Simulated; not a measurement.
# SiH5 (doublet): wave-function methods side by side at distance Si1–H5 along a hydrogen transfer = 1.485 Å, 6-31G

How much of the correlation energy of SiH5 (doublet) does each wave-function method recover here?

Method: 6-31G, core rule «outside noble gas», up to 5 orbitals frozen; program: unnamed code, Gaussian basis.

The runs, in order: UHF; CCSD(T) on ROHF; CCSD(T) on UHF; BCCD(T) on ROHF; CISD; CCSDT(Q) on ROHF; CCSDT(Q) on UHF; CCSDTQ on ROHF; CASSCF and MRCISD+Q, 3 electrons in 3 orbitals; CASSCF and NEVPT2, 3 electrons in 3 orbitals; CASSCF and MRCISD+Q, 9 electrons in 9 orbitals; CASSCF and NEVPT2, 9 electrons in 9 orbitals; Full CI.

13 further runs of the same task are left out: 2 that didn't finish, 11 set aside as unsound or not needed.

## 1. What is computed

The geometry derives from fragments relaxed apart (PBE0/def2-TZVP) and kept rigid, so it is no stationary point. A hydrogen atom is moved between rigid fragments.

6 atoms, charge 0, spin multiplicity 2.

Atoms are counted from 1 here; the program's logs count them from 0.

Bond lengths: Si1–H2 1.485 Å, Si1–H3 1.485 Å, Si1–H4 1.485 Å, Si1–H5 1.485 Å. Angles: H2–Si1–H3 109.5°, H2–Si1–H4 109.5°, H2–Si1–H5 109.5°, H3–Si1–H4 109.5°, H3–Si1–H5 109.5°, H4–Si1–H5 109.5°.

In the tables R marks a restricted open-shell determinant and U an unrestricted one; 'valence' is the active space of 9 electrons in 9 orbitals; 'pair' is the active space of 3 electrons in 3 orbitals; energies count from the table's Hartree-Fock row.

## 2. UHF

in.yaml

```yaml
crystal:
  periodic: [false, false, false]
  atoms:
    - {symbol: Si, position_ang: [-0.087025, 0.000000, 0.000000]}
    - {symbol: H, position_ang: [-0.581896, 1.399708, 0.000000]}
    - {symbol: H, position_ang: [-0.581896, -0.699854, 1.212183]}
    - {symbol: H, position_ang: [-0.581896, -0.699854, -1.212183]}
    - {symbol: H, position_ang: [1.397590, 0.000000, 0.000000]}
    - {symbol: H, position_ang: [2.772975, 0.000000, 0.000000]}
basis:
  gaussian: {orbitals: 6-31G}
magnetization: {spin_polarized: true, initial_magnetization: 1}
hamiltonian: {xc: hf}
output: {orbitals: {seedname: orbitals}}
```

On the command line:

```console
dft run in.yaml --threads 1 --pin off --events-out ev --progress --plain --max-ram 2393MiB
```

The program printed:

```text
Functional definition: HF
  name "HF"
  cite "Fock, Z. Phys. 61, 126 (1930) doi:10.1007/BF01340294"
  parent pbe
  exchange = exact_x
  correlation = 0
300 factors; integrals over basis functions are off by at most 3.9e-4 eV
mean field evaluation 1: about -7935.4588 eV, gradient 7.3e0 eV
mean field evaluation 2: about -7935.4627 eV, gradient 7.3e0 eV
mean field evaluation 4: about -7936.4018 eV, gradient 9.1e-1 eV
mean field evaluation 8: about -7936.4219 eV, gradient 5.5e-3 eV
mean field -7936.42187220 eV, -291.6581243033 hartree, gradient 2.7e-5 eV, S^2 0.757206; 0 other end points of the search recorded, 0 dependent functions left out
reference -7936.42187220 eV, -291.6581243033 hartree; 10, 9 occupied and 13, 14 virtual orbitals, 300 factors
Total energy: -7936.42187220 eV, -291.6581243033 hartree
```

Run time: 0.36 s. Hardware: 1 thread of Intel Xeon 6975P-C, shared host.

From the report: ⟨S²⟩ of the determinant 0.757 (pure doublet: 0.75).

## 3. CCSD(T) on ROHF

in.yaml: that of step 2 with these lines changed.

```diff
@@ -11,4 +11,3 @@
   gaussian: {orbitals: 6-31G}
-magnetization: {spin_polarized: true, initial_magnetization: 1}
-hamiltonian: {xc: hf}
-output: {orbitals: {seedname: orbitals}}
+magnetization: {spin_polarized: false, initial_magnetization: 1}
+correlation: {method: ccsd_t, electrons: outside_noble_gas}
```

Same command.

The program printed, shortened:

```text
Functional definition: HF
  name "HF"
  cite "Fock, Z. Phys. 61, 126 (1930) doi:10.1007/BF01340294"
  parent pbe
[...]
300 factors; integrals over basis functions are off by at most 3.9e-4 eV
[...]
mean field -7936.37551390 eV, -291.6564206673 hartree, gradient 1.4e-6 eV, S^2 0.750000; 0 other end points of the search recorded, 0 dependent functions left out
5 core orbitals not correlated: weight in the atoms' cores, before any rotation towards them, 1.000 or more for the frozen orbitals, at most 0.000 for the correlated occupied ones
reference -7936.37551390 eV, -291.6564206673 hartree; 5, 4 occupied and 13, 14 virtual orbitals, 300 factors
second order -1.71265311 eV of doubles, -0.02450287 eV of singles
cycle   1  -2.17826392 eV  change   -4.4e-1 eV  update   5.5e-2
[...]
cycle  10  -2.40610001 eV  change   -9.0e-6 eV  update   6.2e-6
perturbative correction -0.02475878 eV, -0.0009098683 hartree
Total energy: -7938.80637268 eV, -291.7457530799 hartree
```

Run time: 0.3 s. Hardware: 1 thread of Intel Xeon 6975P-C, shared host.

From the report: correlation -2.4309 eV; T1 0.016; largest double amplitude 0.04.

## 4. CCSD(T) on UHF

in.yaml: that of step 3 with these lines changed.

```diff
@@ -11,3 +11,3 @@
   gaussian: {orbitals: 6-31G}
-magnetization: {spin_polarized: false, initial_magnetization: 1}
+magnetization: {spin_polarized: true, initial_magnetization: 1}
 correlation: {method: ccsd_t, electrons: outside_noble_gas}
```

Launched as before.

The program printed, shortened:

```text
Functional definition: HF
  name "HF"
  cite "Fock, Z. Phys. 61, 126 (1930) doi:10.1007/BF01340294"
  parent pbe
[...]
300 factors; integrals over basis functions are off by at most 3.9e-4 eV
[...]
mean field -7936.42187220 eV, -291.6581243033 hartree, gradient 7.6e-6 eV, S^2 0.757206; 0 other end points of the search recorded, 0 dependent functions left out
5 core orbitals not correlated: weight in the atoms' cores, before any rotation towards them, 1.000 or more for the frozen orbitals, at most 0.000 for the correlated occupied ones
reference -7936.42187220 eV, -291.6581243033 hartree; 5, 4 occupied and 13, 14 virtual orbitals, 300 factors
second order -1.70083638 eV of doubles, -0.00000000 eV of singles
cycle   1  -2.13593650 eV  change   -4.4e-1 eV  update   5.3e-2
[...]
cycle  10  -2.35996336 eV  change   -5.2e-6 eV  update   5.4e-6
perturbative correction -0.02456555 eV, -0.0009027675 hartree
Total energy: -7938.80640111 eV, -291.7457541245 hartree
```

It took 0.42 s on 1 thread of Intel Xeon 6975P-C, shared host.

From the report: ⟨S²⟩ of the determinant 0.757 (pure doublet: 0.75); correlation -2.3845 eV; T1 0.010; largest double amplitude 0.04.

## 5. BCCD(T) on ROHF

in.yaml: that of step 4 with these lines changed.

```diff
@@ -11,3 +11,3 @@
   gaussian: {orbitals: 6-31G}
-magnetization: {spin_polarized: true, initial_magnetization: 1}
-correlation: {method: ccsd_t, electrons: outside_noble_gas}
+magnetization: {spin_polarized: false, initial_magnetization: 1}
+correlation: {method: bccd_t, electrons: outside_noble_gas}
```

The command is unchanged.

The program printed, shortened:

```text
Functional definition: HF
  name "HF"
  cite "Fock, Z. Phys. 61, 126 (1930) doi:10.1007/BF01340294"
  parent pbe
[...]
300 factors; integrals over basis functions are off by at most 3.9e-4 eV
[...]
mean field -7936.37551390 eV, -291.6564206673 hartree, gradient 1.4e-6 eV, S^2 0.750000; 0 other end points of the search recorded, 0 dependent functions left out
5 core orbitals not correlated: weight in the atoms' cores, before any rotation towards them, 1.000 or more for the frozen orbitals, at most 0.000 for the correlated occupied ones
reference -7936.37551390 eV, -291.6564206673 hartree; 5, 4 occupied and 13, 14 virtual orbitals, 300 factors
second order -1.71265311 eV of doubles, -0.02450287 eV of singles
cycle   1  -2.18737354 eV  change   -4.5e-1 eV  update   5.5e-2
[...]
cycle  11  -2.40594542 eV  change   -3.6e-6 eV  update   2.3e-6
perturbative correction -0.02505415 eV, -0.0009207231 hartree
Total energy: -7938.80651348 eV, -291.7457582539 hartree
```

Wall time 0.45 s (1 thread of Intel Xeon 6975P-C, shared host).

From the report: correlation -2.4310 eV; largest double amplitude 0.04.

## 6. CISD

in.yaml: that of step 5 with these lines changed.

```diff
@@ -12,2 +12,2 @@
 magnetization: {spin_polarized: false, initial_magnetization: 1}
-correlation: {method: bccd_t, electrons: outside_noble_gas}
+correlation: {active_space: {ras: {orbitals: [4, 1, 13], electrons: 9, max_holes: 2, max_particles: 2}, fixed_orbitals: true}}
```

Launched as before.

The program printed:

```text
Functional definition: HF
  name "HF"
  cite "Fock, Z. Phys. 61, 126 (1930) doi:10.1007/BF01340294"
  parent pbe
  exchange = exact_x
  correlation = 0
300 factors; integrals over basis functions are off by at most 3.9e-4 eV
mean field evaluation 1: about -7935.4455 eV, gradient 8.5e0 eV
mean field evaluation 2: about -7935.4494 eV, gradient 8.5e0 eV
mean field evaluation 4: about -7936.3692 eV, gradient 6.5e-1 eV
mean field evaluation 8: about -7936.3755 eV, gradient 9.1e-6 eV
mean field -7936.37551390 eV, -291.6564206673 hartree, gradient 1.4e-6 eV, S^2 0.750000; 0 other end points of the search recorded, 0 dependent functions left out
reference -7936.37551390 eV, -291.6564206673 hartree; 10, 9 occupied and 13, 14 virtual orbitals, 300 factors
state -7938.68587865 eV, -291.7413250059 hartree
Total energy: -7938.68587865 eV, -291.7413250059 hartree
```

Run time: 0.27 s. Hardware: 1 thread of Intel Xeon 6975P-C, shared host.

From the report: 3,916 determinants.

## 7. CCSDT(Q) on ROHF

in.yaml: that of step 6 with these lines changed.

```diff
@@ -12,2 +12,2 @@
 magnetization: {spin_polarized: false, initial_magnetization: 1}
-correlation: {active_space: {ras: {orbitals: [4, 1, 13], electrons: 9, max_holes: 2, max_particles: 2}, fixed_orbitals: true}}
+correlation: {method: ccsdt_q, electrons: outside_noble_gas}
```

Launched as before.

The program printed, shortened:

```text
Functional definition: HF
  name "HF"
  cite "Fock, Z. Phys. 61, 126 (1930) doi:10.1007/BF01340294"
  parent pbe
[...]
506 factors; integrals over basis functions are off by at most 5.3e-8 eV
[...]
mean field -7936.37567465 eV, -291.6564265747 hartree, gradient 1.5e-6 eV, S^2 0.750000; 0 other end points of the search recorded, 0 dependent functions left out
5 core orbitals not correlated: weight in the atoms' cores, before any rotation towards them, 1.000 or more for the frozen orbitals, at most 0.000 for the correlated occupied ones
reference -7936.37567465 eV, -291.6564265747 hartree; 5, 4 occupied and 13, 14 virtual orbitals, 506 factors
second order -1.71267449 eV of doubles, -0.02450219 eV of singles
cycle   1  -2.17826732 eV  change   -4.4e-1 eV  update   5.6e-2
[...]
cycle  14  -2.43990486 eV  change    4.4e-7 eV  update   3.5e-7
perturbative correction -0.00077480 eV, -0.0000284734 hartree
Total energy: -7938.81635431 eV, -291.7461198979 hartree
```

It took 2 s on 1 thread of Intel Xeon 6975P-C, shared host.

From the report: correlation -2.4407 eV; T1 0.016; largest double amplitude 0.05.

## 8. CCSDT(Q) on UHF

in.yaml: that of step 7 with these lines changed.

```diff
@@ -11,3 +11,3 @@
   gaussian: {orbitals: 6-31G}
-magnetization: {spin_polarized: false, initial_magnetization: 1}
+magnetization: {spin_polarized: true, initial_magnetization: 1}
 correlation: {method: ccsdt_q, electrons: outside_noble_gas}
```

The command is unchanged.

The program printed, shortened:

```text
Functional definition: HF
  name "HF"
  cite "Fock, Z. Phys. 61, 126 (1930) doi:10.1007/BF01340294"
  parent pbe
[...]
506 factors; integrals over basis functions are off by at most 5.3e-8 eV
[...]
mean field -7936.42203101 eV, -291.6581301396 hartree, gradient 7.8e-6 eV, S^2 0.757205; 0 other end points of the search recorded, 0 dependent functions left out
5 core orbitals not correlated: weight in the atoms' cores, before any rotation towards them, 1.000 or more for the frozen orbitals, at most 0.000 for the correlated occupied ones
reference -7936.42203101 eV, -291.6581301396 hartree; 5, 4 occupied and 13, 14 virtual orbitals, 506 factors
second order -1.70085796 eV of doubles, -0.00000000 eV of singles
cycle   1  -2.13594122 eV  change   -4.4e-1 eV  update   5.5e-2
[...]
cycle  14  -2.39357272 eV  change    1.1e-7 eV  update   3.2e-7
perturbative correction -0.00077218 eV, -0.0000283772 hartree
Total energy: -7938.81637591 eV, -291.7461206917 hartree
```

Run time: 1.8 s. Hardware: 1 thread of Intel Xeon 6975P-C, shared host.

From the report: ⟨S²⟩ of the determinant 0.757 (pure doublet: 0.75); correlation -2.3943 eV; T1 0.010; largest double amplitude 0.05.

## 9. CCSDTQ on ROHF

in.yaml: that of step 8 with these lines changed.

```diff
@@ -11,3 +11,3 @@
   gaussian: {orbitals: 6-31G}
-magnetization: {spin_polarized: true, initial_magnetization: 1}
-correlation: {method: ccsdt_q, electrons: outside_noble_gas}
+magnetization: {spin_polarized: false, initial_magnetization: 1}
+correlation: {method: ccsdtq, electrons: outside_noble_gas}
```

The command is unchanged.

The program printed, shortened:

```text
Functional definition: HF
  name "HF"
  cite "Fock, Z. Phys. 61, 126 (1930) doi:10.1007/BF01340294"
  parent pbe
[...]
506 factors; integrals over basis functions are off by at most 5.3e-8 eV
[...]
mean field -7936.37567465 eV, -291.6564265747 hartree, gradient 1.5e-6 eV, S^2 0.750000; 0 other end points of the search recorded, 0 dependent functions left out
5 core orbitals not correlated: weight in the atoms' cores, before any rotation towards them, 1.000 or more for the frozen orbitals, at most 0.000 for the correlated occupied ones
reference -7936.37567465 eV, -291.6564265747 hartree; 5, 4 occupied and 13, 14 virtual orbitals, 506 factors
second order -1.71267449 eV of doubles, -0.02450219 eV of singles
cycle   1  -2.17826732 eV  change   -4.4e-1 eV  update   5.6e-2
[...]
cycle  14  -2.44091385 eV  change    7.5e-7 eV  update   4.9e-7
Total energy: -7938.81658850 eV, -291.7461285041 hartree
```

Run time: 21 s. Hardware: 1 thread of Intel Xeon 6975P-C, shared host; peak memory 0.3 GiB.

From the report: correlation -2.4409 eV; T1 0.016; largest double amplitude 0.05.

(Part 1 of 2 ends here.)
